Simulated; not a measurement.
In DFT-r²SCAN with PAW potentials, Zr in the hcp (Mg type) structure (P6_3/mmc) relaxes to a = 3.246 Å, c = 5.152 Å. Zr has 12 nearest neighbours from 3.19 Å (anticuboctahedral).

Electronic character: metallic (no gap). Gap from r²SCAN with spin–orbit coupling: none (metallic).

The bulk modulus is 95.2 GPa. The relaxed-ion elastic constants in GPa are C11 = 146, C12 = 71.0, C13 = 63.0, C33 = 169, C44 = 31.3. The elastic constants imply a Debye temperature near 279 K. The highest mode at Γ lies at 149 cm⁻¹.

Measured, for comparison: V (Å³/atom) 23.18 [static lattice; 0 K; as given in K. Lejaeghere, V. Van Speybroeck, G. Van Oost et al., Critical reviews in solid state and materials sciences (2013), arXiv:1204.2733] against 23.51; B₀ (GPa) 95.9 [static lattice; 0 K; sources disagree; as given in Vázquez-Parga, Fernández-Martínez, Viñes, J. Chem. Theory Comput. (2023), doi:10.1021/acs.jctc.3c00612] against 95.2; C11 (GPa) 155 [0 K or low temperature; 4 K; as given in Emmanuel Clouet, Physical Review B (2012), arXiv:1210.1082] against 146. The calculation is for a static lattice.

The r²SCAN relaxation kept the symmetry of its start; of distortions, only those at the zone centre were tested. No spin polarisation was allowed. As this level gives no gap, shear constants depend on the k-mesh and smearing (Fermi–Dirac, 0.1 eV here). As this level gives no gap, phonon frequencies hold no LO–TO term and depend on the k-mesh and smearing (Fermi–Dirac, 0.1 eV here). Axis ratios of metals converge slowly with the k-mesh, so a and c are less sure than the volume. Scalar-relativistic: spin–orbit coupling is off unless named, which matters more the heavier the elements.

Potentials: the earlier of the program's two PAW sets. The files were generated under PBE; for other functionals the program regenerates the frozen cores, and for LDA and PBEsol the local potential too.
